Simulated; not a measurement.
# Data sheet: Si2N2O (DFT)

Si2N2O:
```
CELL_PARAMETERS angstrom
      4.46074    -2.75861     0.00000
      4.46074     2.75861     0.00000
      0.00000     0.00000     4.86510
ATOMIC_POSITIONS crystal
  Si 0.02568 0.32750 0.27109
  Si 0.97432 0.67250 0.77109
  Si 0.67250 0.97432 0.27109
  Si 0.32750 0.02568 0.77109
  N  0.09410 0.34219 0.61626
  N  0.90590 0.65781 0.11626
  N  0.65781 0.90590 0.61626
  N  0.34219 0.09410 0.11626
  O  0.78774 0.21226 0.21804
  O  0.21226 0.78774 0.71804
```

Space group Cmc2_1 (No. 36); conventional cell a = 8.921 Å, b = 5.517 Å, c = 4.865 Å, α = β = γ = 90.00°.

Method: PBEsol in a plane-wave PAW code. Geometry: relaxed at this level of theory. Other levels are named where they apply.

### Cell and energy

* **Volume per atom**: 11.97 Å³
* **Density**: 2.78 g/cm³
* **Formation energy from the elements (no fitted shifts)**: -1.71 eV/atom

### Electronic structure

- Band gap: 4.94 eV (direct)
- Valence-band maximum: at Γ
- Conduction-band minimum: at Γ
- Electron effective mass: 0.43, 0.46, 0.49 mₑ (principal values)
- Hole effective mass: 1.7, 2.6, 3.4 mₑ (principal values)
- HSE06 gap on the PBEsol cell: 6.54 eV

### Mechanics

* **Elastic constants (relaxed ions, GPa)**: C11 = 296, C22 = 228, C33 = 307, C12 = 72.7, C13 = 47.0, C23 = 31.6, C44 = 131, C55 = 57.4, C66 = 72.8
* **Mechanical stability**: stable (all eigenvalues of C positive)
* **Hill bulk and shear moduli**: 125 and 92.6 GPa
* **Young's modulus**: 223 GPa
* **Poisson's ratio**: 0.20
* **Debye temperature from the elastic constants**: 829 K
* **Piezoelectric stress constants (proper, relaxed ions, C/m²)**: e15 = -0.18, e24 = -0.15, e31 = -0.24, e32 = -0.13, e33 = 0.37

### Dielectric response

Electronic dielectric constant ε∞ (DFPT): 3.18 (xx), 3.44 (yy), 3.59 (zz)
Static dielectric constant ε0 (ions relaxed, cell fixed): 5.67 (xx), 6.42 (yy), 6.82 (zz)
Born charges (a third of the trace): Si +3.34, N -2.34, O -1.99 e
Largest static χ(2) component: 2.2 pm/V

### Phonons

Highest zone-centre frequency (without LO–TO term): 1053 cm⁻¹
Zone-centre stability: no imaginary mode at Γ
Dynamical stability on the path: stable (no imaginary branch)
Zero-point energy: 109.7 meV/atom
Vibrational entropy at 300 K: 10.8 J/(K·mol of atoms)

Measured values beside these (the calculation is for a static lattice, so differences also hold thermal and zero-point effects unless the basis says static lattice):

```tsv
quantity	measured	PBEsol	basis and source
gap (eV)	5.40	4.94; HSE06 6.54	optical gap; temperature not stated; as given in arXiv:2009.06932
ΔH_f (eV/atom)	-1.96	-1.71	room temperature; 298 K; as given in McBride, Gordon, Reno, NASA TM-4513 (1993)
```

The first step of the workflow began from a Materials Project structure, measured or hypothetical; the Crystallography Open Database files this formula in space group No. 36, but the cells were not matched. Its standing as an ambient phase is unchecked. Symmetry was held in the PBEsol relaxation. Signs of piezoelectric constants follow the polarity of the cell as given. The references are the lowest solids computed at this level, not always the standard phases (solids in place of the gases).

Potentials: the earlier of the program's two PAW sets. The files were generated under PBE; for other functionals the program regenerates the frozen cores, and for LDA and PBEsol the local potential too.
